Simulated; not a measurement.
## Work function of Na(100) slab by several functionals

All runs by the program (plane waves, PAW, no spin-orbit coupling): 9 layers on the in-plane lattice of PBE, with the layers at ideal bulk spacing for PBE and PBEsol, but relaxed for LDA (drawn closer together) and r2SCAN (spread apart). Differences between levels thus include that of geometry.

| level | work function (eV) | rough cost against PBE (one kind of shared host) |
|---|---|---|
| LDA | 2.79 | within a factor of 2 |
| PBE | 2.68 | 1 |
| PBEsol | ? | within a factor of 2 |
| r2SCAN | ? | about 4 times |

Q: What belongs in the gaps?

A: 
- PBEsol, work function (eV): 2.70
- r2SCAN, work function (eV): 2.67

Q: Which level lies nearest to measurement, and on which side does PBE miss?

A: Measured (a polycrystalline sample, not this face): 2.75 eV (measured; Richard Tran, Xiang-Guo Li, Joseph H. Montoya et al., Surface Science (2019), arXiv:1902.07811). Misses: LDA +0.04, PBE -0.07, PBEsol -0.05, r2SCAN -0.08 eV. Nearest is LDA, though measured values of one face scatter by 0.1 eV or more.

The program is a first-principles code.
